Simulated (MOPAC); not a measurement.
# NO2 (nitrogen dioxide): PM6-ORG

Aim: the adiabatic ionisation energy of NO2 (nitrogen dioxide) at PM6-ORG, from 2 runs. 

The results are computed with MOPAC 23.2.5.

9 further runs of the same task are left out: 9 set aside as unsound or not needed.

**The experiment to reproduce.**

NIST CCCBDB quotes, for the gas: dipole moment 0.32 D.

How close the calculation comes is told below.

## Step 1: The molecule

The species is NO2 (3 atoms), meant as a doublet with charge 0. SMILES: `[O]N=O`. All atoms were displaced at random from a relaxed shape. The run starts from this shape.

Bond lengths: O1–N2 1.170 Å, N2–O3 1.181 Å. Angles: O1–N2–O3 138.5°.

## Step 2: A geometry optimisation at PM6-ORG

run.mop reads:

```
PM6-ORG DISP CYCLES=300 UHF GNORM=0.05 BONDS DOUBLET MULLIK AUX(PRECISION=6) T=10M THREADS=1
NO2
[O]N=O
O      0.205953    -1.078515     0.008701
N     -0.237947    -0.005150    -0.131989
O      0.040112     1.109552     0.142358
```

On the command line:

```
$ mopac run.mop
```

run.out:

```text
MOPAC v23.2.5
PM6-ORG CALCULATION RESULTS
[...]
 *  GNORM      - EXIT WHEN GRADIENT NORM DROPS BELOW 0.050
[...]
           Empirical Formula: N O2  =     3 atoms
      MOLECULAR POINT GROUP   :   C2v
[...]
 CYCLE:     1 TIME:   0.000 TIME LEFT: 10.00M  GRAD.:    31.571 HEAT: -6.008060
[...]
 CYCLE:     8 TIME:   0.000 TIME LEFT: 10.00M  GRAD.:     0.046 HEAT: -6.171906
[...]
     SCF FIELD WAS ACHIEVED
[...]
                              SUM =         -6.17191 KCAL/MOL = FINAL HEAT OF FORMATION
          TOTAL ENERGY            =       -767.13215 EV
          ELECTRONIC ENERGY       =      -1499.28482 EV
          CORE-CORE REPULSION     =        732.15268 EV
          COSMO AREA              =         63.70 SQUARE ANGSTROMS
          COSMO VOLUME            =         44.34 CUBIC ANGSTROMS
          GRADIENT NORM           =          0.04567          =       0.02637 PER ATOM
          IONIZATION POTENTIAL    =         10.429462 EV
          ALPHA SOMO LUMO (EV)    =        -10.429 -0.575
          BETA  SOMO LUMO (EV)    =        -11.995 -1.029
          NO. OF ALPHA ELECTRONS  =          9
          NO. OF BETA  ELECTRONS  =          8
          MOLECULAR WEIGHT        =         46.0055         POINT GROUP:  C2v
[...]
                             CARTESIAN COORDINATES
   1    O        0.204037833    -1.089222847     0.006495641
   2    N       -0.231153798    -0.001009398    -0.127692813
   3    O        0.035671068     1.116385670     0.140543607
           Empirical Formula: N O2  =     3 atoms
      MOLECULAR POINT GROUP   :   C2v
[...]
              NET ATOMIC CHARGES AND DIPOLE CONTRIBUTIONS
  ATOM NO.   TYPE          CHARGE      No. of ELECS.   s-Pop       p-Pop
    1          O          -0.285665        6.2857     1.95722     4.32844
    2          N           0.571381        4.4286     1.69637     2.73225
    3          O          -0.285717        6.2857     1.95723     4.32848
 DIPOLE           X         Y         Z       TOTAL
 POINT-CHG.    -0.963    -0.040    -0.552     1.111
 HYBRID         0.456     0.019     0.261     0.526
 SUM           -0.508    -0.021    -0.291     0.586
[...]
                    (S**2)  =    0.766997
[...]
 * JOB ENDED NORMALLY *
[...]
```

Run time: 0.04 s. Hardware: 1 thread of Arm Neoverse V1, shared host.

Steps, from the record of the run:

```tsv
step	energy from the first frame kept (eV)	largest force (eV/Å)
0	0.0000	1.0370
1	-0.0050	0.3312
2	-0.0058	0.2819
3	-0.0068	0.0862
4	-0.0071	0.0094
5	-0.0071	0.0071
6	-0.0071	0.0133
7	-0.0071	0.0013
```

After the run. Bond lengths: O1–N2 1.180 Å, N2–O3 1.180 Å. Angles: O1–N2–O3 139.9°.

## Step 3: The singlet cation: a structure relaxation at PM6-ORG

mol.mop reads:

```
PM6-ORG CYCLES=300 CHARGE=1 DISP GNORM=0.05 THREADS=1 AUX(PRECISION=6)
NO2 optimise

O 0.204038 1 -1.089223 1 0.006496 1
N -0.231154 1 -0.001009 1 -0.127693 1
O 0.035671 1 1.116386 1 0.140544 1
```

On the command line:

```
$ mopac mol.mop
```

mol.out:

```text
MOPAC v23.2.5
PM6-ORG CALCULATION RESULTS
[...]
 *  GNORM      - EXIT WHEN GRADIENT NORM DROPS BELOW 0.050
[...]
           Empirical Formula: N O2  =     3 atoms
      MOLECULAR POINT GROUP   :   C2v
[...]
 CYCLE:     1 TIME:   0.000 TIME LEFT:  2.00D  GRAD.:   201.605 HEAT:  231.7192
[...]
 CYCLE:    11 TIME:   0.000 TIME LEFT:  2.00D  GRAD.:     0.018 HEAT:  208.6033
[...]
     SCF FIELD WAS ACHIEVED
[...]
                              SUM =        208.60335 KCAL/MOL = FINAL HEAT OF FORMATION
          TOTAL ENERGY            =       -757.82463 EV
          ELECTRONIC ENERGY       =      -1499.05056 EV
          CORE-CORE REPULSION     =        741.22593 EV
          COSMO AREA              =         62.68 SQUARE ANGSTROMS
          COSMO VOLUME            =         43.35 CUBIC ANGSTROMS
          GRADIENT NORM           =          0.01844          =       0.01065 PER ATOM
          IONIZATION POTENTIAL    =         20.499846 EV
          HOMO LUMO ENERGIES (EV) =        -20.500 -8.301
          NO. OF FILLED LEVELS    =          8
          MOLECULAR WEIGHT        =         46.0055         POINT GROUP:  D*h
[...]
                             CARTESIAN COORDINATES
   1    O        0.093710014    -1.118114233    -0.059281398
   2    N        0.007987075     0.008931646     0.009392853
   3    O       -0.077754723     1.135976210     0.078056238
           Empirical Formula: N O2  =     3 atoms
      MOLECULAR POINT GROUP   :   D*h
[...]
              NET ATOMIC CHARGES AND DIPOLE CONTRIBUTIONS
  ATOM NO.   TYPE          CHARGE      No. of ELECS.   s-Pop       p-Pop
    1          O           0.034838        5.9652     1.95086     4.01430
    2          N           0.930323        4.0697     1.50872     2.56095
    3          O           0.034839        5.9652     1.95086     4.01430
 DIPOLE           X         Y         Z       TOTAL
 POINT-CHG.     0.000     0.000     0.000     0.000
 HYBRID        -0.000    -0.000    -0.000     0.000
 SUM            0.000     0.000     0.000     0.000
[...]
 * JOB ENDED NORMALLY *
[...]
```

Run time: 0.04 s. Hardware: 1 thread of Arm Neoverse V1, shared host.

Steps, from the record of the run:

```tsv
step	energy from the first frame kept (eV)	largest force (eV/Å)
0	0.0000	6.3545
1	-0.3940	4.4343
2	-0.8435	3.3449
3	-0.8811	2.6188
4	-0.9350	1.2829
5	-0.9839	0.8202
6	-1.0012	0.3771
7	-1.0023	0.1306
8	-1.0024	0.0132
9	-1.0024	0.0019
10	-1.0024	0.0006
```

After the run. Bond lengths: O1–N2 1.132 Å, N2–O3 1.132 Å. Angles: O1–N2–O3 180.0°.

## Step 4: Outcome

At PM6-ORG:

```
                                                               quantity           value
                                run 1, PM6-ORG: total energy at the end    -28.19159 Eh
                                          run 1, PM6-ORG: dipole moment          0.59 D
                             run 1, PM6-ORG: HOMO energy (over α and β)       -10.43 eV
                             run 1, PM6-ORG: LUMO energy (over α and β)        -1.03 eV
                                      run 1, PM6-ORG: dispersion energy    -4.45 kJ/mol
                                      run 1, PM6-ORG: heat of formation   -6.2 kcal/mol
                                                   run 1, PM6-ORG: ⟨S²⟩           0.767
                                singlet cation: total energy at the end    -27.84954 Eh
                                            singlet cation: HOMO energy       -20.50 eV
                                            singlet cation: LUMO energy        -8.30 eV
                                          singlet cation: HOMO–LUMO gap        12.20 eV
                                      singlet cation: dispersion energy    -3.87 kJ/mol
                                      singlet cation: heat of formation  208.6 kcal/mol
adiabatic ionisation energy (to the singlet cation, no zero-point term)        9.314 eV
```

What this shows: The adiabatic ionisation energy (to the singlet cation, no zero-point term) is 9.31 eV (215 kcal/mol). The optimisation (run 1, PM6-ORG) took 7 steps and changed the energy by -0.007 eV. Experiment gives 0.32 D for the dipole moment (NIST CCCBDB), so the computed value is 0.27 D (83 %) too high. The optimisation (singlet cation) took 10 steps and changed the energy by -1.002 eV.
